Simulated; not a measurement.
In plane-wave PAW PBE, C in the diamond structure (Fd-3m) relaxes to a = 3.572 Å. C has 4 nearest neighbours from 1.55 Å (tetrahedral).

It is gapped at this level: 4.13 eV (indirect). The valence maximum lies at Γ and the conduction minimum on the Γ–X line, 73 % of the way from Γ (6 equivalent valleys).

An equation-of-state fit gives a bulk modulus of 432 GPa. The relaxed-ion elastic constants in GPa are C11 = 1050, C12 = 124, C44 = 558. The elastic constants imply a Debye temperature near 2210 K.

Measured, for comparison: gap (eV) 5.48 [0 K or low temperature; as given in arXiv:1206.3780] against 4.13; a (Å) 3.553 [static lattice; 0 K; as given in Daniel Mejia-Rodriguez, S. B. Trickey, Physical review. B. (2018), arXiv:1807.09216] against 3.572; B₀ (GPa) 455 [static lattice; 0 K; as given in Daniel Mejia-Rodriguez, S. B. Trickey, Physical review. B. (2018), arXiv:1807.09216] against 432. The calculation is for a static lattice.

The PBE relaxation kept the symmetry of its start.

Potentials: the later of the program's two PAW sets.
